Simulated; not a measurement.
# BN₂+ (quintet): from Hartree-Fock to the top rungs, cc-pVDZ, part 2 of 2

Gaussian basis; cc-pVDZ, core rule «outside noble gas», up to 3 orbitals frozen. The steps go on from the part before.

## Step 9: CASSCF and MRCISD+Q, 8 electrons in 10 orbitals

Contents of in.yaml:

```yaml
crystal:
  periodic: [false, false, false]
  atoms:
    - {symbol: B, position_ang: [0.000000, 0.000000, 1.266000]}
    - {symbol: N, position_ang: [0.000000, 0.000000, -0.048200]}
    - {symbol: N, position_ang: [0.000000, 0.000000, -1.217800]}
basis:
  gaussian: {orbitals: cc-pVDZ}
total_charge: 1
magnetization: {spin_polarized: false, initial_magnetization: 4}
correlation: {method: fic_mrcisd_q, electrons: outside_noble_gas, active_space: {window: {electrons: 8, orbitals: 10}, shells: [{species: B, l: s, shell: 2}, {species: B, l: p, shell: 2}, {species: "N", l: p, shell: 2}]}}
```

The run is started by

```bash
$ dft run in.yaml --threads 1 --pin off --events-out ev --progress --plain --max-ram 2393MiB
```

Standard output:

```text
Functional definition: HF
  name "HF"
  cite "Fock, Z. Phys. 61, 126 (1930) doi:10.1007/BF01340294"
  parent pbe
  exchange = exact_x
  correlation = 0
755 factors; integrals over basis functions are off by at most 1.3e-7 eV
mean field evaluation 1: about -3615.1443 eV, gradient 3.1e1 eV
mean field evaluation 2: about -3615.3399 eV, gradient 3.0e1 eV
mean field evaluation 4: about -3618.9316 eV, gradient 3.3e0 eV
mean field evaluation 8: about -3619.0939 eV, gradient 1.2e0 eV
mean field evaluation 16: about -3619.1176 eV, gradient 1.2e-6 eV
mean field evaluation 32: about -3615.9506 eV, gradient 2.3e1 eV
mean field -3619.11764052 eV, -133.0001201631 hartree, gradient 2.1e-6 eV, S^2 6.000000; 4 other end points of the search recorded, 0 dependent functions left out
reference -3619.11764052 eV, -133.0001201631 hartree; 11, 7 occupied and 31, 35 virtual orbitals, 755 factors
state -3621.41498575 eV, -133.0845460430 hartree
contracted CI cycle   1: correlation 0.00000000 eV, 0.0000000000 hartree, residual 2.50e1 eV
contracted CI cycle   2: correlation -5.96682845 eV, -0.2192769010 hartree, residual 4.46e0 eV
contracted CI cycle   3: correlation -6.18103029 eV, -0.2271486735 hartree, residual 9.77e-1 eV
contracted CI cycle   4: correlation -6.19258596 eV, -0.2275733366 hartree, residual 2.47e-1 eV
contracted CI cycle   5: correlation -6.19341494 eV, -0.2276038010 hartree, residual 7.63e-2 eV
contracted CI cycle   6: correlation -6.19350569 eV, -0.2276071360 hartree, residual 2.77e-2 eV
contracted CI cycle   7: correlation -6.19351693 eV, -0.2276075489 hartree, residual 9.74e-3 eV
contracted CI cycle   8: correlation -6.19351814 eV, -0.2276075937 hartree, residual 2.78e-3 eV
contracted CI cycle   9: correlation -6.19351825 eV, -0.2276075975 hartree, residual 7.57e-4 eV
state -3621.41498575 eV, -133.0845460430 hartree; corrected -3628.06069714 eV, -133.3287714319 hartree
Total energy: -3628.06069714 eV, -133.3287714319 hartree
Checks for a lower state left out: starts, orbital_swaps
```

It took 22 s on 1 thread of AMD EPYC, shared host; peak memory 0.56 GiB.

From the report: 2,340 determinants; active occupations 1.95, 1.95, 1.00, 1.00, 1.00, 1.00, 0.05, 0.05, 0.01, 0.00.

## Step 10: CASSCF and MRCISD+Q(relaxed), 8 electrons in 10 orbitals

Contents of in.yaml:

```yaml
crystal:
  periodic: [false, false, false]
  atoms:
    - {symbol: B, position_ang: [0.000000, 0.000000, 1.266000]}
    - {symbol: N, position_ang: [0.000000, 0.000000, -0.048200]}
    - {symbol: N, position_ang: [0.000000, 0.000000, -1.217800]}
basis:
  gaussian: {orbitals: cc-pVDZ}
total_charge: 1
magnetization: {spin_polarized: false, initial_magnetization: 4}
correlation: {method: fic_mrcisd_q_relaxed, electrons: outside_noble_gas, active_space: {window: {electrons: 8, orbitals: 10}, shells: [{species: B, l: s, shell: 2}, {species: B, l: p, shell: 2}, {species: "N", l: p, shell: 2}]}}
```

Launched as before.

Standard output:

```text
Functional definition: HF
  name "HF"
  cite "Fock, Z. Phys. 61, 126 (1930) doi:10.1007/BF01340294"
  parent pbe
  exchange = exact_x
  correlation = 0
755 factors; integrals over basis functions are off by at most 1.3e-7 eV
mean field evaluation 1: about -3615.1443 eV, gradient 3.1e1 eV
mean field evaluation 2: about -3615.3399 eV, gradient 3.0e1 eV
mean field evaluation 4: about -3618.9316 eV, gradient 3.3e0 eV
mean field evaluation 8: about -3619.0939 eV, gradient 1.2e0 eV
mean field evaluation 16: about -3619.1176 eV, gradient 1.2e-6 eV
mean field evaluation 32: about -3615.9506 eV, gradient 2.3e1 eV
mean field -3619.11764052 eV, -133.0001201631 hartree, gradient 2.1e-6 eV, S^2 6.000000; 4 other end points of the search recorded, 0 dependent functions left out
reference -3619.11764052 eV, -133.0001201631 hartree; 11, 7 occupied and 31, 35 virtual orbitals, 755 factors
state -3621.41498575 eV, -133.0845460430 hartree
contracted CI cycle   1: correlation -0.00000000 eV, -0.0000000000 hartree, residual 2.50e1 eV
contracted CI cycle   2: correlation -5.96682845 eV, -0.2192769010 hartree, residual 4.65e0 eV
contracted CI cycle   3: correlation -6.19822220 eV, -0.2277804645 hartree, residual 1.61e0 eV
contracted CI cycle   4: correlation -6.22554148 eV, -0.2287844294 hartree, residual 5.87e-1 eV
contracted CI cycle   5: correlation -6.22995417 eV, -0.2289465930 hartree, residual 2.41e-1 eV
contracted CI cycle   6: correlation -6.23070538 eV, -0.2289741995 hartree, residual 1.08e-1 eV
contracted CI cycle   7: correlation -6.23084661 eV, -0.2289793893 hartree, residual 5.34e-2 eV
contracted CI cycle   8: correlation -6.23088325 eV, -0.2289807360 hartree, residual 2.27e-2 eV
contracted CI cycle   9: correlation -6.23089014 eV, -0.2289809893 hartree, residual 9.17e-3 eV
contracted CI cycle  10: correlation -6.23089124 eV, -0.2289810297 hartree, residual 3.57e-3 eV
contracted CI cycle  11: correlation -6.23089140 eV, -0.2289810357 hartree, residual 1.54e-3 eV
state -3621.41498575 eV, -133.0845460430 hartree; corrected -3628.10705739 eV, -133.3304751396 hartree
Total energy: -3628.10705739 eV, -133.3304751396 hartree
Checks for a lower state left out: starts, orbital_swaps
```

Run time: 27 s. Hardware: 1 thread of AMD EPYC, shared host; peak memory 0.57 GiB.

From the report: 2,340 determinants; active occupations 1.95, 1.95, 1.00, 1.00, 1.00, 1.00, 0.05, 0.05, 0.01, 0.00.

## Step 11: CASSCF and NEVPT2, 8 electrons in 10 orbitals

Contents of in.yaml:

```yaml
crystal:
  periodic: [false, false, false]
  atoms:
    - {symbol: B, position_ang: [0.000000, 0.000000, 1.266000]}
    - {symbol: N, position_ang: [0.000000, 0.000000, -0.048200]}
    - {symbol: N, position_ang: [0.000000, 0.000000, -1.217800]}
basis:
  gaussian: {orbitals: cc-pVDZ}
total_charge: 1
magnetization: {spin_polarized: false, initial_magnetization: 4}
correlation: {method: sc_nevpt2, electrons: outside_noble_gas, active_space: {window: {electrons: 8, orbitals: 10}, shells: [{species: B, l: s, shell: 2}, {species: B, l: p, shell: 2}, {species: "N", l: p, shell: 2}]}}
```

Launched as before.

Standard output:

```text
Functional definition: HF
  name "HF"
  cite "Fock, Z. Phys. 61, 126 (1930) doi:10.1007/BF01340294"
  parent pbe
  exchange = exact_x
  correlation = 0
755 factors; integrals over basis functions are off by at most 1.3e-7 eV
mean field evaluation 1: about -3615.1443 eV, gradient 3.1e1 eV
mean field evaluation 2: about -3615.3399 eV, gradient 3.0e1 eV
mean field evaluation 4: about -3618.9316 eV, gradient 3.3e0 eV
mean field evaluation 8: about -3619.0939 eV, gradient 1.2e0 eV
mean field evaluation 16: about -3619.1176 eV, gradient 1.2e-6 eV
mean field evaluation 32: about -3615.9506 eV, gradient 2.3e1 eV
mean field -3619.11764052 eV, -133.0001201631 hartree, gradient 2.1e-6 eV, S^2 6.000000; 4 other end points of the search recorded, 0 dependent functions left out
reference -3619.11764052 eV, -133.0001201631 hartree; 11, 7 occupied and 31, 35 virtual orbitals, 755 factors
state -3621.41498575 eV, -133.0845460430 hartree
state -3621.41498575 eV, -133.0845460430 hartree; corrected -3627.40638439 eV, -133.3047258820 hartree
Total energy: -3627.40638439 eV, -133.3047258820 hartree
Checks for a lower state left out: starts, orbital_swaps
```

Wall time 9 s (1 thread of AMD EPYC, shared host).

From the report: 2,340 determinants; active occupations 1.95, 1.95, 1.00, 1.00, 1.00, 1.00, 0.05, 0.05, 0.01, 0.00.

## Step 12: Natural occupations

Natural occupations of the CASSCF valence state about the gap (report; correlated orbitals 1 to 10): 1.951, 1.951, 0.999, 0.999, 0.998, 0.996, 0.050, 0.050, 0.005, 0.003. The count of effectively unpaired electrons, Σ n²(2 − n)², is 4.04; a single determinant of this spin has 4.

## Step 13: Misses and costs

The yardstick is UCCSDT(Q), where the cluster series has nearly closed. Rows without a time come out of other runs: HF, MP2 and CCSD of CCSD(T), CCSDT of CCSDT(Q), CASSCF and MRCISD of the multireference runs. The times of RCCSD(T), UCCSD(T) include forces.

Differences are taken before rounding.

```tsv
method	energy from the lowest RHF (kJ/mol)	from UCCSDT(Q) (kJ/mol)	time
RHF	0.0	+871.3	
UHF	-63.7	+807.6	
RMP2	-782.3	+88.9	
UMP2	-773.6	+97.7	
CISD	-773.1	+98.2	51 s
RCCSD	-833.9	+37.3	
UCCSD	-835.6	+35.7	
RCCSD(T)	-865.4	+5.9	13 s
UCCSD(T)	-864.5	+6.7	12 s
BCCD(T)	-864.5	+6.8	8 s
RCCSDT	-867.8	+3.5	
UCCSDT	-867.9	+3.3	
RCCSDT(Q)	-871.0	+0.3	86 s
UCCSDT(Q)	-871.3	0	73 s
CASSCF valence	-221.7	+649.6	
NEVPT2 valence	-799.7	+71.5	9 s
MRCISD valence	-819.2	+52.0	
MRCISD+Q valence	-862.9	+8.4	22 s
MRCISD+Q(relaxed) valence	-867.4	+3.9	27 s
```

Among the levels timed on like hardware and quicker than the yardstick, those that no quicker one beats, quickest first: BCCD(T) (8 s, +6.8 kJ/mol); UCCSD(T) (12 s, +6.7 kJ/mol); RCCSD(T) (13 s, +5.9 kJ/mol); MRCISD+Q(relaxed) valence (27 s, +3.9 kJ/mol).

## Step 14: Summary of results

The summary covers parts 1 to 2.

| quantity | value |
| --- | --- |
| UCCSDT(Q) below the RHF energy | -9.0302 eV |
| RMP2 from UCCSDT(Q) | +88.9 kJ/mol |
| UMP2 from UCCSDT(Q) | +97.7 kJ/mol |
| RCCSD from UCCSDT(Q) | +37.3 kJ/mol |
| RCCSD(T) from UCCSDT(Q) | +5.9 kJ/mol |
| UCCSD(T) from UCCSDT(Q) | +6.7 kJ/mol |
| RCCSDT(Q) from UCCSDT(Q) | +0.3 kJ/mol |
| NEVPT2 valence from UCCSDT(Q) | +71.5 kJ/mol |
| MRCISD+Q valence from UCCSDT(Q) | +8.4 kJ/mol |
| MRCISD+Q(relaxed) valence from UCCSDT(Q) | +3.9 kJ/mol |
| levels within 1 kcal/mol (43 meV) | RCCSDT, UCCSDT, RCCSDT(Q), MRCISD+Q(relaxed) valence |
| T1 diagnostic | 0.052 |
| effectively unpaired electrons | 4.04 |

RCCSD(T) lands +5.9 kJ/mol from the yardstick (0.7 % of the correlation energy). The occupations are near whole numbers, but T1 = 0.052 shows that the orbitals relax strongly. Of the multireference levels listed MRCISD+Q(relaxed) valence comes nearest in total energy (+3.9 kJ/mol), which doesn't show that its space is the better one. These misses are within one basis, not against nature; the frozen cores of restricted and unrestricted runs differ, which can shift their rows.

For cost: MRCISD+Q(relaxed) valence gets within 3.9 kJ/mol in 27 s, where UCCSDT(Q) took 73 s; the quickest level in the cost chart, BCCD(T), takes 8 s and misses by 6.8 kJ/mol.
